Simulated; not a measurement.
# Al₂H₂ (singlet): the correlation ladder at distance Al1–Al2 = 2.635 Å, cc-pVDZ, part 2 of 2

Gaussian basis; cc-pVDZ, core rule «outside noble gas», up to 10 orbitals frozen.

### 12 CASSCF and MRCISD+Q, 8 electrons in 10 orbitals

File in.yaml:

```yaml
crystal:
  periodic: [false, false, false]
  atoms:
    - {symbol: Al, position_ang: [0.000000, -0.153504, 1.308389]}
    - {symbol: Al, position_ang: [0.000000, 0.153504, -1.308389]}
    - {symbol: H, position_ang: [0.000000, 1.143898, 2.282516]}
    - {symbol: H, position_ang: [0.000000, -1.143898, -2.282516]}
basis:
  gaussian: {orbitals: cc-pVDZ}
correlation: {method: fic_mrcisd_q, electrons: outside_noble_gas, active_space: {window: {electrons: 8, orbitals: 10}, shells: [{species: Al, l: s, shell: 3}, {species: Al, l: p, shell: 3}, {species: H, l: s, shell: 1}]}}
```

Command:

```
dft run in.yaml --threads 2 --pin off --events-out ev --progress --plain --max-ram 16896MiB --backend cuda --devices 0, --max-vram 18GiB
```

Standard output, cut to the lines that bear on the results:

```text
Functional definition: HF
  name "HF"
  cite "Fock, Z. Phys. 61, 126 (1930) doi:10.1007/BF01340294"
  parent pbe
[...]
863 factors; integrals over basis functions are off by at most 1.4e-7 eV
[...]
mean field -13195.23291455 eV, -484.9158655597 hartree, gradient 2.9e-6 eV, S^2 0.000000; 0 other end points of the search recorded, 0 dependent functions left out; unrestricted orbitals would lower it
reference -13195.23291455 eV, -484.9158655597 hartree; 14, 14 occupied and 32, 32 virtual orbitals, 863 factors
state -13197.59709715 eV, -485.0027476675 hartree
contracted CI cycle   1: correlation 0.00000000 eV, 0.0000000000 hartree, residual 9.28e0 eV
contracted CI cycle   2: correlation -1.83172478 eV, -0.0673146442 hartree, residual 2.13e0 eV
contracted CI cycle   3: correlation -1.93771814 eV, -0.0712098283 hartree, residual 5.57e-1 eV
contracted CI cycle   4: correlation -1.94390224 eV, -0.0714370898 hartree, residual 1.43e-1 eV
contracted CI cycle   5: correlation -1.94431054 eV, -0.0714520945 hartree, residual 3.78e-2 eV
contracted CI cycle   6: correlation -1.94434193 eV, -0.0714532481 hartree, residual 1.12e-2 eV
contracted CI cycle   7: correlation -1.94434452 eV, -0.0714533431 hartree, residual 3.00e-3 eV
contracted CI cycle   8: correlation -1.94434471 eV, -0.0714533503 hartree, residual 8.91e-4 eV
state -13197.59709715 eV, -485.0027476675 hartree; corrected -13199.65256190 eV, -485.0782846041 hartree
Total energy: -13199.65256190 eV, -485.0782846041 hartree
Checks for a lower state left out: starts, orbital_swaps
```

It took 5.5 s on 1 × H100 (card shared with other runs) with 2 threads of AMD EPYC 7R13, shared host; peak host memory 0.89 GiB.

From the report: 11,124 determinants; active occupations 1.98, 1.98, 1.93, 1.80, 0.16, 0.06, 0.03, 0.03, 0.02, 0.02.

### 13 CASSCF and NEVPT2, 8 electrons in 10 orbitals

File in.yaml:

```yaml
crystal:
  periodic: [false, false, false]
  atoms:
    - {symbol: Al, position_ang: [0.000000, -0.153504, 1.308389]}
    - {symbol: Al, position_ang: [0.000000, 0.153504, -1.308389]}
    - {symbol: H, position_ang: [0.000000, 1.143898, 2.282516]}
    - {symbol: H, position_ang: [0.000000, -1.143898, -2.282516]}
basis:
  gaussian: {orbitals: cc-pVDZ}
correlation: {method: sc_nevpt2, electrons: outside_noble_gas, active_space: {window: {electrons: 8, orbitals: 10}, shells: [{species: Al, l: s, shell: 3}, {species: Al, l: p, shell: 3}, {species: H, l: s, shell: 1}]}}
```

Launched as before.

Standard output:

```text
Functional definition: HF
  name "HF"
  cite "Fock, Z. Phys. 61, 126 (1930) doi:10.1007/BF01340294"
  parent pbe
  exchange = exact_x
  correlation = 0
863 factors; integrals over basis functions are off by at most 1.4e-7 eV
mean field evaluation 1: about -13194.6467 eV, gradient 8.5e0 eV
mean field evaluation 2: about -13194.6483 eV, gradient 8.5e0 eV
mean field evaluation 4: about -13195.2272 eV, gradient 6.3e-1 eV
mean field evaluation 8: about -13195.2329 eV, gradient 8.2e-4 eV
mean field -13195.23291455 eV, -484.9158655597 hartree, gradient 2.9e-6 eV, S^2 0.000000; 0 other end points of the search recorded, 0 dependent functions left out; unrestricted orbitals would lower it
reference -13195.23291455 eV, -484.9158655597 hartree; 14, 14 occupied and 32, 32 virtual orbitals, 863 factors
state -13197.59709715 eV, -485.0027476675 hartree
state -13197.59709715 eV, -485.0027476675 hartree; corrected -13198.95077969 eV, -485.0524945834 hartree
Total energy: -13198.95077969 eV, -485.0524945834 hartree
Checks for a lower state left out: starts, orbital_swaps
```

Run time: 3.5 s. Hardware: 1 × H100 (card shared with other runs) with 2 threads of AMD EPYC 7R13, shared host; peak host memory 0.8 GiB.

From the report: 11,124 determinants; active occupations 1.98, 1.98, 1.93, 1.80, 0.16, 0.06, 0.03, 0.03, 0.02, 0.02.

### 14 How many determinants matter

Natural occupations of the CASSCF valence state about the gap (report; correlated orbitals 1 to 10): 1.977, 1.977, 1.933, 1.797, 0.161, 0.058, 0.033, 0.029, 0.020, 0.015. The count of effectively unpaired electrons, Σ n²(2 − n)², is 0.26; a single determinant of this spin has 0.

### 15 Misses and costs

The yardstick is RCCSDTQ, where the cluster series has nearly closed. Rows without a time are mean-field rows or come out of runs for another level: lower rungs of the coupled-cluster runs, CASSCF and MRCISD of the multireference runs, or the Hartree-Fock search.

Differences are taken before rounding.

| method | energy from the lowest RHF (meV) | from RCCSDTQ (meV) | time |
| --- | --- | --- | --- |
| RHF | 0.0 | +4444.5 |  |
| UHF | -376.8 | +4067.7 |  |
| RMP2 | -3175.8 | +1268.7 |  |
| UMP2 | -2993.2 | +1451.3 |  |
| CISD | -3873.0 | +571.6 | 0.64 s |
| RCCSD | -4243.0 | +201.5 |  |
| UCCSD | -4182.8 | +261.8 |  |
| RCCSD(T) | -4392.4 | +52.1 | 0.58 s |
| UCCSD(T) | -4341.8 | +102.7 | 3.9 s |
| BCCD(T) | -4392.4 | +52.2 | 0.64 s |
| RCCSDT | -4432.4 | +12.2 |  |
| UCCSDT | -4426.5 | +18.0 |  |
| RCCSDT(Q) | -4443.0 | +1.6 | 2.5 s |
| UCCSDT(Q) | -4443.0 | +1.6 | 12 s |
| RCCSDTQ | -4444.5 | 0 | 3.7 s (GPU) |
| CASSCF pair | -711.0 | +3733.5 |  |
| NEVPT2 pair | -3398.0 | +1046.6 | 0.67 s |
| MRCISD pair | -4067.1 | +377.4 |  |
| MRCISD+Q pair | -4428.6 | +15.9 | 0.82 s |
| CASSCF valence | -2364.2 | +2080.3 |  |
| NEVPT2 valence | -3717.9 | +726.7 | 3.5 s (GPU) |
| MRCISD valence | -4308.6 | +136.0 |  |
| MRCISD+Q valence | -4419.7 | +24.9 | 5.5 s (GPU) |

Some runs used a GPU and others CPU threads alone; cost is compared among the CPU runs only.

Among the levels timed on like hardware, those that no quicker one beats, quickest first: RCCSD(T) (0.58 s, +52.1 meV); MRCISD+Q pair (0.82 s, +15.9 meV); RCCSDT(Q) (2.5 s, +1.6 meV).

### 16 What came out

The summary covers parts 1 to 2.

```
                         quantity                                                                  value
      RCCSDTQ from the RHF energy                                                             -4.4445 eV
                RMP2 from RCCSDTQ                                                            +1268.7 meV
                UMP2 from RCCSDTQ                                                            +1451.3 meV
               RCCSD from RCCSDTQ                                                             +201.5 meV
            RCCSD(T) from RCCSDTQ                                                              +52.1 meV
            UCCSD(T) from RCCSDTQ                                                             +102.7 meV
           RCCSDT(Q) from RCCSDTQ                                                               +1.6 meV
           UCCSDT(Q) from RCCSDTQ                                                               +1.6 meV
         NEVPT2 pair from RCCSDTQ                                                            +1046.6 meV
       MRCISD+Q pair from RCCSDTQ                                                              +15.9 meV
      NEVPT2 valence from RCCSDTQ                                                             +726.7 meV
levels within 1 kcal/mol (43 meV)  RCCSDT, UCCSDT, RCCSDT(Q), UCCSDT(Q), MRCISD+Q pair, MRCISD+Q valence
                    T1 diagnostic                                                                  0.024
   effectively unpaired electrons                                                                   0.26
```

What this shows: RCCSD(T) lands +52.1 meV from the yardstick (1.2 % of the correlation energy). CCSD(T) misses by +52.1 meV on the restricted determinant and by +102.7 meV on the unrestricted one; the two need not hold the same state or core. The occupations show static correlation (0.26 effectively unpaired electrons where one determinant has 0). Of the multireference levels listed MRCISD+Q pair comes nearest in total energy (+15.9 meV), which doesn't show that its space is the better one. These misses are within one basis, not against nature.

RCCSDT(Q) reaches 1.6 meV from the reference in 2.5 s; the quickest level in the cost chart, RCCSD(T), takes 0.58 s and misses by 52.1 meV.
